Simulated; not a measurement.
# BNH (doublet): wave-function methods side by side at scale of all distances = 1.107, 6-31G

Aim: climb from Hartree-Fock through coupled cluster and multireference methods for BNH (doublet) at one geometry and basis, and see what each rung misses.

Computed with an electronic-structure code, Gaussian basis. Level: 6-31G, core rule «outside noble gas», up to 2 orbitals frozen.

To be run: UHF; CCSD(T) on ROHF; CCSD(T) on UHF; BCCD(T) on ROHF; CISD; CCSDT(Q) on ROHF; CCSDT(Q) on UHF; CISDTQ; CCSDTQ on ROHF; CASSCF and MRCISD+Q, 3 electrons in 3 orbitals; CASSCF and NEVPT2, 3 electrons in 3 orbitals; CASSCF and MRCISD+Q, 9 electrons in 9 orbitals; CASSCF and NEVPT2, 9 electrons in 9 orbitals; Full CI.

18 further runs of the same task are left out: 1 for a mislabelled method, 2 for a known fault of the program, 10 that didn't finish, 5 set aside as unsound or not needed.

**1. The system**

The geometry derives from a PBE0/def2-TZVP stationary point (not a proven minimum). All distances are scaled together.

3 atoms, charge 0, spin multiplicity 2.

Atoms are counted from 1 here; the program's logs count them from 0.

Bond lengths: B1–N2 1.366 Å, N2–H3 1.099 Å. Angles: B1–N2–H3 180.0°.

Coordinates:

```xyz
3
charge 0, multiplicity 2
B     0.0000    0.0000    1.2766
N     0.0000    0.0000   -0.0889
H     0.0000    0.0000   -1.1877
```

In the tables R marks a restricted open-shell determinant and U an unrestricted one; 'valence' is the active space of 9 electrons in 9 orbitals; 'pair' is the active space of 3 electrons in 3 orbitals; energies count from the table's Hartree-Fock row.

**2. UHF**

The input, in.yaml:

```yaml
crystal:
  periodic: [false, false, false]
  atoms:
    - {symbol: B, position_ang: [0.000000, 0.000000, 1.276642]}
    - {symbol: N, position_ang: [0.000000, 0.000000, -0.088895]}
    - {symbol: H, position_ang: [0.000000, 0.000000, -1.187747]}
basis:
  gaussian: {orbitals: 6-31G}
magnetization: {spin_polarized: true, initial_magnetization: 1}
hamiltonian: {xc: hf}
output: {orbitals: {seedname: orbitals}}
```

Started as:

```sh
$ dft run in.yaml --threads 1 --pin off --events-out ev --progress --plain --max-ram 2393MiB
```

Log:

```text
Functional definition: HF
  name "HF"
  cite "Fock, Z. Phys. 61, 126 (1930) doi:10.1007/BF01340294"
  parent pbe
  exchange = exact_x
  correlation = 0
290 factors; integrals over basis functions are off by at most 2.0e-4 eV
mean field evaluation 1: about -2161.7353 eV, gradient 2.5e1 eV
mean field evaluation 2: about -2161.7377 eV, gradient 2.5e1 eV
mean field evaluation 4: about -2165.3741 eV, gradient 2.9e0 eV
mean field evaluation 8: about -2165.7707 eV, gradient 8.2e-1 eV
mean field evaluation 16: about -2165.8302 eV, gradient 2.0e-5 eV
mean field evaluation 32: about -2156.4410 eV, gradient 1.4e1 eV
mean field -2165.83022647 eV, -79.5927927704 hartree, gradient 2.0e-5 eV, S^2 1.105523; 0 other end points of the search recorded, 0 dependent functions left out
reference -2165.83022647 eV, -79.5927927704 hartree; 7, 6 occupied and 13, 14 virtual orbitals, 290 factors
Total energy: -2165.83022647 eV, -79.5927927704 hartree
```

It took 0.12 s on 1 thread of Arm Neoverse V2, shared host.

From the report: ⟨S²⟩ of the determinant 1.106 (pure doublet: 0.75).

**3. CCSD(T) on ROHF**

Edit in.yaml of step 2 so:

```diff
@@ -8,4 +8,3 @@
   gaussian: {orbitals: 6-31G}
-magnetization: {spin_polarized: true, initial_magnetization: 1}
-hamiltonian: {xc: hf}
-output: {orbitals: {seedname: orbitals}}
+magnetization: {spin_polarized: false, initial_magnetization: 1}
+correlation: {method: ccsd_t, electrons: outside_noble_gas}
```

Same command.

Log, cut to the lines that bear on the results:

```text
Functional definition: HF
  name "HF"
  cite "Fock, Z. Phys. 61, 126 (1930) doi:10.1007/BF01340294"
  parent pbe
[...]
290 factors; integrals over basis functions are off by at most 2.0e-4 eV
[...]
mean field -2165.49602477 eV, -79.5805110844 hartree, gradient 9.4e-7 eV, S^2 0.750000; 4 other end points of the search recorded, 0 dependent functions left out
[...]
determinant -2165.49602477 eV, -79.5805110844 hartree, with singles and doubles -2170.52499209 eV, -79.7653222245 hartree
determinant -2164.51983682 eV, -79.5446368389 hartree, with singles and doubles -2168.62029114 eV, -79.6953257559 hartree
2 core orbitals not correlated: weight in the atoms' cores, before any rotation towards them, 1.000 or more for the frozen orbitals, at most 0.000 for the correlated occupied ones
reference -2165.49602477 eV, -79.5805110844 hartree; 5, 4 occupied and 13, 14 virtual orbitals, 290 factors
second order -4.70729753 eV of doubles, -0.03116477 eV of singles
cycle   1  -5.02849976 eV  change    4.7e-4 eV  update   2.1e-3
[...]
cycle  10  -5.03084712 eV  change    8.6e-7 eV  update   5.9e-7
perturbative correction -0.23705078 eV, -0.0087114556 hartree
Total energy: -2170.76392267 eV, -79.7741027616 hartree
```

Run time: 0.42 s. Hardware: 1 thread of Arm Neoverse V2, shared host.

From the report: correlation -5.2679 eV; T1 0.043; largest double amplitude 0.10.

**4. CCSD(T) on UHF**

Edit in.yaml of step 3 so:

```diff
@@ -8,3 +8,3 @@
   gaussian: {orbitals: 6-31G}
-magnetization: {spin_polarized: false, initial_magnetization: 1}
+magnetization: {spin_polarized: true, initial_magnetization: 1}
 correlation: {method: ccsd_t, electrons: outside_noble_gas}
```

Launched as before.

Log, cut to the lines that bear on the results:

```text
Functional definition: HF
  name "HF"
  cite "Fock, Z. Phys. 61, 126 (1930) doi:10.1007/BF01340294"
  parent pbe
[...]
290 factors; integrals over basis functions are off by at most 2.0e-4 eV
[...]
mean field -2165.83022647 eV, -79.5927927704 hartree, gradient 6.3e-6 eV, S^2 1.105523; 5 other end points of the search recorded, 0 dependent functions left out
determinant -2165.83022647 eV, -79.5927927704 hartree, with singles and doubles -2170.51992384 eV, -79.7651359697 hartree
determinant -2164.57936853 eV, -79.5468245887 hartree, with singles and doubles -2168.62129425 eV, -79.6953626195 hartree
2 core orbitals not correlated: weight in the atoms' cores, before any rotation towards them, 1.000 or more for the frozen orbitals, at most 0.000 for the correlated occupied ones
reference -2165.83022647 eV, -79.5927927704 hartree; 5, 4 occupied and 13, 14 virtual orbitals, 290 factors
second order -4.11140188 eV of doubles, -0.00000000 eV of singles
cycle   1  -4.69003277 eV  change   -3.4e-4 eV  update   3.6e-3
[...]
cycle   9  -4.69796106 eV  change   -3.0e-6 eV  update   3.8e-6
perturbative correction -0.18922490 eV, -0.0069538868 hartree
Total energy: -2170.71741243 eV, -79.7723935418 hartree
```

It took 0.51 s on 1 thread of Arm Neoverse V2, shared host.

From the report: ⟨S²⟩ of the determinant 1.106 (pure doublet: 0.75); correlation -4.8872 eV; T1 0.058; largest double amplitude 0.10.

**5. BCCD(T) on ROHF**

Edit in.yaml of step 4 so:

```diff
@@ -8,3 +8,3 @@
   gaussian: {orbitals: 6-31G}
-magnetization: {spin_polarized: true, initial_magnetization: 1}
-correlation: {method: ccsd_t, electrons: outside_noble_gas}
+magnetization: {spin_polarized: false, initial_magnetization: 1}
+correlation: {method: bccd_t, electrons: outside_noble_gas}
```

Launched as before.

Log, cut to the lines that bear on the results:

```text
Functional definition: HF
  name "HF"
  cite "Fock, Z. Phys. 61, 126 (1930) doi:10.1007/BF01340294"
  parent pbe
[...]
290 factors; integrals over basis functions are off by at most 2.0e-4 eV
[...]
mean field -2165.49602477 eV, -79.5805110844 hartree, gradient 9.4e-7 eV, S^2 0.750000; 4 other end points of the search recorded, 0 dependent functions left out
[...]
determinant -2165.49602477 eV, -79.5805110844 hartree, with singles and doubles -2170.52499209 eV, -79.7653222245 hartree
determinant -2164.51983682 eV, -79.5446368389 hartree, with singles and doubles -2168.62029114 eV, -79.6953257559 hartree
2 core orbitals not correlated: weight in the atoms' cores, before any rotation towards them, 1.000 or more for the frozen orbitals, at most 0.000 for the correlated occupied ones
reference -2165.49602477 eV, -79.5805110844 hartree; 5, 4 occupied and 13, 14 virtual orbitals, 290 factors
second order -4.70729753 eV of doubles, -0.03116477 eV of singles
cycle   1  -4.97252687 eV  change    5.6e-2 eV  update   3.7e-2
[...]
cycle  13  -4.98572787 eV  change    1.2e-6 eV  update   9.1e-7
perturbative correction -0.27142195 eV, -0.0099745727 hartree
Total energy: -2170.75317459 eV, -79.7737077769 hartree
```

It took 0.54 s on 1 thread of Arm Neoverse V2, shared host.

From the report: correlation -5.2571 eV; largest double amplitude 0.10.

**6. CISD**

Edit in.yaml of step 5 so:

```diff
@@ -9,2 +9,2 @@
 magnetization: {spin_polarized: false, initial_magnetization: 1}
-correlation: {method: bccd_t, electrons: outside_noble_gas}
+correlation: {active_space: {ras: {orbitals: [4, 1, 13], electrons: 9, max_holes: 2, max_particles: 2}, fixed_orbitals: true}}
```

Launched as before.

Log:

```text
Functional definition: HF
  name "HF"
  cite "Fock, Z. Phys. 61, 126 (1930) doi:10.1007/BF01340294"
  parent pbe
  exchange = exact_x
  correlation = 0
290 factors; integrals over basis functions are off by at most 2.0e-4 eV
mean field evaluation 1: about -2161.7974 eV, gradient 3.3e1 eV
mean field evaluation 2: about -2161.7996 eV, gradient 3.3e1 eV
mean field evaluation 4: about -2165.4190 eV, gradient 2.8e0 eV
mean field evaluation 8: about -2165.4960 eV, gradient 2.0e-4 eV
mean field evaluation 16: about -2164.5198 eV, gradient 3.9e-4 eV
mean field -2165.49602477 eV, -79.5805110844 hartree, gradient 9.4e-7 eV, S^2 0.750000; 4 other end points of the search recorded, 0 dependent functions left out
reference -2165.49602477 eV, -79.5805110844 hartree; 7, 6 occupied and 13, 14 virtual orbitals, 290 factors
state -2170.16499477 eV, -79.7520925671 hartree
Total energy: -2170.16499477 eV, -79.7520925671 hartree
```

Run time: 0.48 s. Hardware: 1 thread of Arm Neoverse V2, shared host.

From the report: 2,084 determinants.

**7. CCSDT(Q) on ROHF**

Edit in.yaml of step 6 so:

```diff
@@ -9,2 +9,2 @@
 magnetization: {spin_polarized: false, initial_magnetization: 1}
-correlation: {active_space: {ras: {orbitals: [4, 1, 13], electrons: 9, max_holes: 2, max_particles: 2}, fixed_orbitals: true}}
+correlation: {method: ccsdt_q, electrons: outside_noble_gas}
```

Same command.

Log, cut to the lines that bear on the results:

```text
Functional definition: HF
  name "HF"
  cite "Fock, Z. Phys. 61, 126 (1930) doi:10.1007/BF01340294"
  parent pbe
[...]
453 factors; integrals over basis functions are off by at most 6.4e-8 eV
[...]
mean field -2165.49608219 eV, -79.5805131945 hartree, gradient 9.4e-7 eV, S^2 0.750000; 4 other end points of the search recorded, 0 dependent functions left out
[...]
determinant -2165.49608219 eV, -79.5805131945 hartree, with singles and doubles -2170.52504388 eV, -79.7653241277 hartree
determinant -2164.51986623 eV, -79.5446379198 hartree, with singles and doubles -2168.62032547 eV, -79.6953270172 hartree
2 core orbitals not correlated: weight in the atoms' cores, before any rotation towards them, 1.000 or more for the frozen orbitals, at most 0.000 for the correlated occupied ones
reference -2165.49608219 eV, -79.5805131945 hartree; 5, 4 occupied and 13, 14 virtual orbitals, 453 factors
second order -4.70731981 eV of doubles, -0.03116494 eV of singles
cycle   1  -4.54576923 eV  change    1.9e-1 eV  update   1.3e-1
[...]
cycle  18  -5.29368066 eV  change   -2.6e-7 eV  update   4.9e-7
perturbative correction -0.01029764 eV, -0.0003784312 hartree
Total energy: -2170.80006048 eV, -79.7754308016 hartree
```

Wall time 3.2 s (1 thread of Arm Neoverse V2, shared host).

From the report: correlation -5.3040 eV; T1 0.039; largest double amplitude 0.12.

**8. CCSDT(Q) on UHF**

Edit in.yaml of step 7 so:

```diff
@@ -8,3 +8,3 @@
   gaussian: {orbitals: 6-31G}
-magnetization: {spin_polarized: false, initial_magnetization: 1}
+magnetization: {spin_polarized: true, initial_magnetization: 1}
 correlation: {method: ccsdt_q, electrons: outside_noble_gas}
```

Launched as before.

Log, cut to the lines that bear on the results:

```text
Functional definition: HF
  name "HF"
  cite "Fock, Z. Phys. 61, 126 (1930) doi:10.1007/BF01340294"
  parent pbe
[...]
453 factors; integrals over basis functions are off by at most 6.4e-8 eV
[...]
mean field -2165.83027942 eV, -79.5927947161 hartree, gradient 6.3e-6 eV, S^2 1.105516; 5 other end points of the search recorded, 0 dependent functions left out
determinant -2165.83027942 eV, -79.5927947161 hartree, with singles and doubles -2170.51997670 eV, -79.7651379123 hartree
determinant -2164.57939667 eV, -79.5468256230 hartree, with singles and doubles -2168.62132719 eV, -79.6953638298 hartree
2 core orbitals not correlated: weight in the atoms' cores, before any rotation towards them, 1.000 or more for the frozen orbitals, at most 0.000 for the correlated occupied ones
reference -2165.83027942 eV, -79.5927947161 hartree; 5, 4 occupied and 13, 14 virtual orbitals, 453 factors
second order -4.11143168 eV of doubles, -0.00000000 eV of singles
cycle   1  -4.12287039 eV  change   -1.1e-2 eV  update   1.0e-1
[...]
cycle  19  -4.95669330 eV  change    4.0e-7 eV  update   1.9e-7
perturbative correction -0.02572963 eV, -0.0009455466 hartree
Total energy: -2170.81270235 eV, -79.7758953816 hartree
```

Wall time 3 s (1 thread of Arm Neoverse V2, shared host).

From the report: ⟨S²⟩ of the determinant 1.106 (pure doublet: 0.75); correlation -4.9824 eV; T1 0.064; largest double amplitude 0.12.

**9. CISDTQ**

Edit in.yaml of step 8 so:

```diff
@@ -8,3 +8,3 @@
   gaussian: {orbitals: 6-31G}
-magnetization: {spin_polarized: true, initial_magnetization: 1}
-correlation: {method: ccsdt_q, electrons: outside_noble_gas}
+magnetization: {spin_polarized: false, initial_magnetization: 1}
+correlation: {active_space: {ras: {orbitals: [4, 1, 13], electrons: 9, max_holes: 4, max_particles: 4}, fixed_orbitals: true}}
```

Launched as before.

Log:

```text
Functional definition: HF
  name "HF"
  cite "Fock, Z. Phys. 61, 126 (1930) doi:10.1007/BF01340294"
  parent pbe
  exchange = exact_x
  correlation = 0
290 factors; integrals over basis functions are off by at most 2.0e-4 eV
mean field evaluation 1: about -2161.7974 eV, gradient 3.3e1 eV
mean field evaluation 2: about -2161.7996 eV, gradient 3.3e1 eV
mean field evaluation 4: about -2165.4190 eV, gradient 2.8e0 eV
mean field evaluation 8: about -2165.4960 eV, gradient 2.0e-4 eV
mean field evaluation 16: about -2164.5198 eV, gradient 3.9e-4 eV
mean field -2165.49602477 eV, -79.5805110844 hartree, gradient 9.4e-7 eV, S^2 0.750000; 4 other end points of the search recorded, 0 dependent functions left out
reference -2165.49602477 eV, -79.5805110844 hartree; 7, 6 occupied and 13, 14 virtual orbitals, 290 factors
state -2170.75930755 eV, -79.7739331590 hartree
Total energy: -2170.75930755 eV, -79.7739331590 hartree
```

Wall time 4.9 s (1 thread of Arm Neoverse V2, shared host).

From the report: 254,032 determinants.

(Part 1 of 2 ends here.)
